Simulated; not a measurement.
With DFT-PBE with PAW potentials, SnSe in the orthorhombic phase (Pnma; Sn on 4c, Se on 4c) relaxes to a = 11.810 Å, b = 4.209 Å, c = 4.558 Å. Sn has 3 nearest neighbours from 2.78 Å (trigonal pyramidal); Se has 3 nearest neighbours from 2.78 Å (trigonal pyramidal). Its formation energy from the elements is -0.44 eV/atom, with no fitted shifts.

The Kohn–Sham gap is 0.62 eV (indirect).

Measured, for comparison: gap (eV) 0.91 [compiled measured gap; temperature not stated; as given in Manish Kothakonda, Aaron D. Kaplan, Eric B. Isaacs et al., ACS Materials Au (2022), arXiv:2208.02841] against 0.62 (no spin–orbit coupling). The calculation is for a static lattice.

The cell was relaxed with PBE under the symmetry of its start. A crystal of weakly bound layers computed without a dispersion correction: the cell and the soft elastic constants depend strongly on that. The references are the lowest solids computed at this level, not always the standard phases. Scalar-relativistic: spin–orbit coupling is off unless named, which matters more the heavier the elements.

Potentials: the later of the program's two PAW sets.
